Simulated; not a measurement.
# C₃H₅NO: one molecule under many settings, part 2 of 2

Gaussian basis; the settings change from run to run. The steps go on from the part before.

### Step 6. B2GP-PLYP/def2-TZVP

Set apart from the defaults: unrestricted orbitals, density fitting with cc-pVTZ-jkfit, a grid of angular degree 11, finite nuclei.

File in.yaml:

```yaml
crystal:
  periodic: [false, false, false]
  atoms:
    - {symbol: N, position_ang: [-1.533135, -1.114266, -0.547178]}
    - {symbol: C, position_ang: [-0.540317, -0.696853, 0.348438]}
    - {symbol: C, position_ang: [0.377117, 0.211369, 0.087246]}
    - {symbol: C, position_ang: [1.551891, 0.996965, 0.258468]}
    - {symbol: O, position_ang: [0.712992, 1.053755, -0.934976]}
    - {symbol: H, position_ang: [-2.434717, -1.233357, -0.108723]}
    - {symbol: H, position_ang: [-1.618382, -0.507297, -1.349890]}
    - {symbol: H, position_ang: [-0.492861, -1.222798, 1.293461]}
    - {symbol: H, position_ang: [2.534306, 0.562598, 0.091616]}
    - {symbol: H, position_ang: [1.526108, 1.898783, 0.864637]}
basis:
  gaussian: {orbitals: def2-TZVP, fitting: {mean_field: cc-pVTZ-jkfit}, final_grid: {core_spheres: 5, valence_spheres: 4, degree: 11}, nuclear_model: gaussian}
magnetization: {spin_polarized: true, initial_magnetization: 0}
hamiltonian: {xc: {name: B2GP-PLYP}}
output: {forces: true}
```

Started as:

```console
$ dft run in.yaml --threads 2 --pin off --events-out ev --progress --plain --max-ram 4352MiB
```

Output, cut to the lines that bear on the results:

```text
Functional definition: B2GP-PLYP
  name "B2GP-PLYP"
  cite "Karton, Tarnopolsky, Lamère, Schatz & Martin, J. Phys. Chem. A 112, 12868 (2008) doi:10.1021/jp801805p"
  cite "Becke, Phys. Rev. A 38, 3098 (1988) doi:10.1103/PhysRevA.38.3098"
  cite "Lee, Yang & Parr, Phys. Rev. B 37, 785 (1988) doi:10.1103/PhysRevB.37.785"
[...]
545 factors; integrals over basis functions are off by at most 6.9e-1 eV
[...]
mean field -6712.59385411 eV, -246.6832741789 hartree, gradient 8.9e-6 eV, S^2 0.000000; 0 other end points of the search recorded, 0 dependent functions left out
5 core orbitals not correlated: weight in the atoms' cores, before any rotation towards them, 1.000 or more for the frozen orbitals, at most 0.000 for the correlated occupied ones
reference -6712.59391098 eV, -246.6832762689 hartree; 14, 14 occupied and 166, 166 virtual orbitals, 545 factors
[...]
Atom 0 at    -1.533135    -1.114266    -0.547178 Å, force    -0.229735    -0.015167    -0.223919 eV/Å
Atom 1 at    -0.540317    -0.696853     0.348438 Å, force     0.089190    -0.120396     0.298147 eV/Å
Atom 2 at     0.377117     0.211369     0.087246 Å, force    -0.076703    -0.126683     0.161917 eV/Å
Atom 3 at     1.551891     0.996965     0.258468 Å, force     0.329489     0.075951     0.339622 eV/Å
Atom 4 at     0.712992     1.053755    -0.934976 Å, force    -0.095592     0.165792    -0.486988 eV/Å
Atom 5 at    -2.434717    -1.233357    -0.108723 Å, force     0.086560     0.017370    -0.011799 eV/Å
Atom 6 at    -1.618382    -0.507297    -1.349890 Å, force     0.010629    -0.025861     0.089673 eV/Å
Atom 7 at    -0.492861    -1.222798     1.293461 Å, force     0.020465     0.090305    -0.115398 eV/Å
Atom 8 at     2.534306     0.562598     0.091616 Å, force    -0.135517     0.055713     0.030365 eV/Å
Atom 9 at     1.526108     1.898783     0.864637 Å, force     0.001214    -0.117023    -0.081620 eV/Å
Dipole moment:    -0.076604     0.055828     0.327672 e Å
```

Wall time 8.5 s (2 threads of Arm Neoverse V1, shared host); peak memory 0.76 GiB.

Largest force 0.523 eV/Å, dipole 1.64 D, ⟨S²⟩ 0.000.

### Step 7. PBE/pcseg-2

Set apart from the defaults: atoms shaken by 0.08 Å, a grid of angular degree 47, finite nuclei, relativity set to none.

File in.yaml:

```yaml
crystal:
  periodic: [false, false, false]
  atoms:
    - {symbol: N, position_ang: [-1.682582, -1.113338, -0.551343]}
    - {symbol: C, position_ang: [-0.587681, -0.666137, 0.437806]}
    - {symbol: C, position_ang: [0.264782, 0.162998, 0.139890]}
    - {symbol: C, position_ang: [1.556324, 1.082839, 0.330102]}
    - {symbol: O, position_ang: [0.609082, 1.064099, -0.921444]}
    - {symbol: H, position_ang: [-2.399280, -1.031205, -0.195932]}
    - {symbol: H, position_ang: [-1.624072, -0.383419, -1.400472]}
    - {symbol: H, position_ang: [-0.475029, -1.220625, 1.244480]}
    - {symbol: H, position_ang: [2.420623, 0.650188, 0.251264]}
    - {symbol: H, position_ang: [1.503951, 1.894987, 0.829404]}
basis:
  gaussian: {orbitals: pcseg-2, final_grid: {core_spheres: 20, valence_spheres: 16, degree: 47}, nuclear_model: gaussian}
hamiltonian: {xc: {name: PBE}, pseudopotentials: {relativity: none}}
output: {forces: true}
```

The command is unchanged.

Output, cut to the lines that bear on the results:

```text
Functional definition: PBE
  name "PBE"
  cite "Perdew, Burke & Ernzerhof, Phys. Rev. Lett. 77, 3865 (1996) doi:10.1103/PhysRevLett.77.3865"
  parent pbe
[...]
1046 factors; their error is unknown
[...]
mean field -6718.26603831 eV, -246.8917231035 hartree, gradient 3.8e-5 eV, S^2 0.000000; 0 other end points of the search recorded, 0 dependent functions left out
[...]
reference -6718.26608160 eV, -246.8917246944 hartree; 19, 19 occupied and 201, 201 virtual orbitals, 1046 factors
Total energy: -6718.26608160 eV, -246.8917246944 hartree
Atom 0 at    -1.682582    -1.113338    -0.551343 Å, force    18.950926     0.872363    -9.122701 eV/Å
Atom 1 at    -0.587681    -0.666137     0.437806 Å, force    -6.773531    -3.141436    -3.808922 eV/Å
Atom 2 at     0.264782     0.162998     0.139890 Å, force     8.243365     8.395710    -2.372055 eV/Å
Atom 3 at     1.556324     1.082839     0.330102 Å, force    -7.994747    -5.349869    -3.855561 eV/Å
Atom 4 at     0.609082     1.064099    -0.921444 Å, force     0.542031    -1.044191     2.084610 eV/Å
Atom 5 at    -2.399280    -1.031205    -0.195932 Å, force   -17.088757     1.880643     8.423465 eV/Å
Atom 6 at    -1.624072    -0.383419    -1.400472 Å, force    -0.264889    -2.087683     2.280688 eV/Å
Atom 7 at    -0.475029    -1.220625     1.244480 Å, force     0.099470    -2.657427     3.959425 eV/Å
Atom 8 at     2.420623     0.650188     0.251264 Å, force     5.053060    -2.595445    -1.072379 eV/Å
Atom 9 at     1.503951     1.894987     0.829404 Å, force    -0.766928     5.727335     3.483430 eV/Å
Dipole moment:     0.089877     0.173211     0.367889 e Å
```

Wall time 5 s (2 threads of Arm Neoverse V1, shared host).

Largest force 21.050 eV/Å, dipole 2.00 D.

### Step 8. SPW92/def2-mTZVP

Set apart from the defaults: unrestricted orbitals.

File in.yaml:

```yaml
crystal:
  periodic: [false, false, false]
  atoms:
    - {symbol: N, position_ang: [-1.533135, -1.114266, -0.547178]}
    - {symbol: C, position_ang: [-0.540317, -0.696853, 0.348438]}
    - {symbol: C, position_ang: [0.377117, 0.211369, 0.087246]}
    - {symbol: C, position_ang: [1.551891, 0.996965, 0.258468]}
    - {symbol: O, position_ang: [0.712992, 1.053755, -0.934976]}
    - {symbol: H, position_ang: [-2.434717, -1.233357, -0.108723]}
    - {symbol: H, position_ang: [-1.618382, -0.507297, -1.349890]}
    - {symbol: H, position_ang: [-0.492861, -1.222798, 1.293461]}
    - {symbol: H, position_ang: [2.534306, 0.562598, 0.091616]}
    - {symbol: H, position_ang: [1.526108, 1.898783, 0.864637]}
basis:
  gaussian: {orbitals: def2-mTZVP}
magnetization: {spin_polarized: true, initial_magnetization: 0}
hamiltonian: {xc: {name: SPW92}}
```

The command is unchanged.

Output:

```text
Functional definition: SPW92
  name "SPW92"
  cite "Dirac, Proc. Camb. Phil. Soc. 26, 376 (1930) doi:10.1017/S0305004100016108"
  cite "Slater, Phys. Rev. 81, 385 (1951) doi:10.1103/PhysRev.81.385"
  cite "Perdew & Wang, Phys. Rev. B 45, 13244 (1992) doi:10.1103/PhysRevB.45.13244"
  exchange = slater_x
  correlation = pw_c
1062 factors; their error is unknown
mean field evaluation 1: about -6660.7096 eV, gradient 5.4e1 eV
mean field evaluation 2: about -6642.0707 eV, gradient 8.2e1 eV
mean field evaluation 4: about -6672.7509 eV, gradient 9.9e0 eV
mean field evaluation 8: about -6673.2200 eV, gradient 7.8e-2 eV
mean field evaluation 16: about -6673.1777 eV, gradient 6.8e-5 eV
mean field -6673.17770800 eV, -245.2347575267 hartree, gradient 4.2e-5 eV, S^2 0.000000; 0 other end points of the search recorded, 0 dependent functions left out
reference -6673.17774286 eV, -245.2347588077 hartree; 19, 19 occupied and 96, 96 virtual orbitals, 1062 factors
Total energy: -6673.17774286 eV, -245.2347588077 hartree
```

Run time: 1.2 s. Hardware: 2 threads of Arm Neoverse V1, shared host.

⟨S²⟩ 0.000.

### Step 9. PBEsol/cc-pVDZ

Set apart from the defaults: the search for lower states set to full.

Changes to in.yaml since step 8:

```diff
@@ -14,4 +14,5 @@
 basis:
-  gaussian: {orbitals: def2-mTZVP}
-magnetization: {spin_polarized: true, initial_magnetization: 0}
-hamiltonian: {xc: {name: SPW92}}
+  gaussian: {orbitals: cc-pVDZ}
+hamiltonian: {xc: {name: PBEsol}}
+scf: {lower_state_search: full}
+output: {forces: true}
```

The command is unchanged.

Output, cut to the lines that bear on the results:

```text
Functional definition: PBEsol
  name "PBEsol"
  cite "Perdew et al., Phys. Rev. Lett. 100, 136406 (2008) doi:10.1103/PhysRevLett.100.136406"
  cite "Perdew, Burke & Ernzerhof, Phys. Rev. Lett. 77, 3865 (1996) doi:10.1103/PhysRevLett.77.3865"
  parent pbesol
[...]
1163 factors; their error is unknown
[...]
mean field -6693.41279212 eV, -245.9783831522 hartree, gradient 1.2e-5 eV, S^2 0.000000; 0 other end points of the search recorded, 0 dependent functions left out
[...]
reference -6693.41282391 eV, -245.9783843205 hartree; 19, 19 occupied and 76, 76 virtual orbitals, 1163 factors
Total energy: -6693.41282391 eV, -245.9783843205 hartree
Atom 0 at    -1.533135    -1.114266    -0.547178 Å, force     0.578360    -0.578281     0.108127 eV/Å
Atom 1 at    -0.540317    -0.696853     0.348438 Å, force    -0.736864    -0.430683    -0.196801 eV/Å
Atom 2 at     0.377117     0.211369     0.087246 Å, force     0.231789     0.234727     0.075595 eV/Å
Atom 3 at     1.551891     0.996965     0.258468 Å, force     0.117425    -0.003295     0.087008 eV/Å
Atom 4 at     0.712992     1.053755    -0.934976 Å, force    -0.094797     0.400691    -0.786432 eV/Å
Atom 5 at    -2.434717    -1.233357    -0.108723 Å, force    -0.707188    -0.056456     0.324414 eV/Å
Atom 6 at    -1.618382    -0.507297    -1.349890 Å, force    -0.070408     0.479017    -0.570227 eV/Å
Atom 7 at    -0.492861    -1.222798     1.293461 Å, force     0.006779    -0.357041     0.614798 eV/Å
Atom 8 at     2.534306     0.562598     0.091616 Å, force     0.668661    -0.276524    -0.083568 eV/Å
Atom 9 at     1.526108     1.898783     0.864637 Å, force     0.006244     0.587845     0.427086 eV/Å
Dipole moment:    -0.130396     0.042198     0.249450 e Å
```

Wall time 1.6 s (2 threads of Arm Neoverse V1, shared host).

Largest force 0.888 eV/Å, dipole 1.37 D.

### Step 10. SVWN5/cc-pVTZ

This run has charge -1, multiplicity 2, a grid of angular degree 23.

Changes to in.yaml since step 9:

```diff
@@ -14,5 +14,5 @@
 basis:
-  gaussian: {orbitals: cc-pVDZ}
-hamiltonian: {xc: {name: PBEsol}}
-scf: {lower_state_search: full}
-output: {forces: true}
+  gaussian: {orbitals: cc-pVTZ, final_grid: {core_spheres: 8, valence_spheres: 7, degree: 23}}
+total_charge: -1
+magnetization: {spin_polarized: true, initial_magnetization: 1}
+hamiltonian: {xc: {name: SVWN5}}
```

Same command.

Output:

```text
Functional definition: SVWN5
  name "SVWN5"
  cite "Dirac, Proc. Camb. Phil. Soc. 26, 376 (1930) doi:10.1017/S0305004100016108"
  cite "Slater, Phys. Rev. 81, 385 (1951) doi:10.1103/PhysRev.81.385"
  cite "Vosko, Wilk & Nusair, Can. J. Phys. 58, 1200 (1980) doi:10.1139/p80-159"
  exchange = slater_x
  correlation = vwn5_c
1134 factors; their error is unknown
mean field evaluation 1: about -6661.2559 eV, gradient 4.6e1 eV
mean field evaluation 2: about -6615.4347 eV, gradient 9.6e1 eV
mean field evaluation 4: about -6666.6481 eV, gradient 2.7e1 eV
mean field evaluation 8: about -6671.5666 eV, gradient 2.3e0 eV
mean field evaluation 16: about -6671.6301 eV, gradient 1.6e-1 eV
mean field evaluation 32: about -6671.1885 eV, gradient 5.7e0 eV
mean field evaluation 64: about -6670.9509 eV, gradient 7.1e0 eV
mean field -6671.60432316 eV, -245.1769367001 hartree, gradient 1.4e-5 eV, S^2 0.750392; 10 other end points of the search recorded, 0 dependent functions left out
reference -6671.60436707 eV, -245.1769383138 hartree; 20, 19 occupied and 200, 201 virtual orbitals, 1134 factors
Total energy: -6671.60436707 eV, -245.1769383138 hartree
```

Run time: 9 s. Hardware: 2 threads of Arm Neoverse V1, shared host; peak memory 0.57 GiB.

⟨S²⟩ 0.750.

### Step 11. The runs in one table

```tsv
level	charge	multiplicity	geometry	functions	energy (eV)	time
B3LYP/aug-cc-pVDZ	0	3	shaken	160	-6722.599	20 s
r2SCAN0/def2-mTZVP	0	1	relaxed	115	-6724.440	3 s
B2GP-PLYP/def2-SVPD	1	2	scaled	143	-6705.613	21 s
r2SCAN/def2-SVP	-1	2	relaxed	95	-6714.838	14 s
B2GP-PLYP/def2-TZVP	0	1	relaxed	185	-6722.883	8.5 s
PBE/pcseg-2	0	1	shaken	220	-6718.266	5 s
SPW92/def2-mTZVP	0	1	relaxed	115	-6673.178	1.2 s
PBEsol/cc-pVDZ	0	1	relaxed	95	-6693.413	1.6 s
SVWN5/cc-pVTZ	-1	2	relaxed	220	-6671.604	9 s
```

### Step 12. Summary of results

The summary covers parts 1 to 2.

| quantity | value |
| --- | --- |
| runs | 9 |
| quickest | SPW92/def2-mTZVP, 1.2 s |
| slowest | B2GP-PLYP/def2-SVPD, 21 s |
| spread of total energies, same state and geometry | 51.3 eV |
| dipole, same state and geometry | 1.37 to 1.64 D |

What this shows: Run time spans a factor of 16, from SPW92/def2-mTZVP to B2GP-PLYP/def2-SVPD. The jobs differ in tasks and options as well as level. Total energies at one charge and spin differ by 51 eV between levels, so only differences within one level mean anything. At the PBE0-D4/def2-TZVP geometry and in the same state, runs without warnings or point charges leave forces up to 0.89 eV/Å (PBEsol/cc-pVDZ), against 21.1 eV/Å where the atoms were moved.
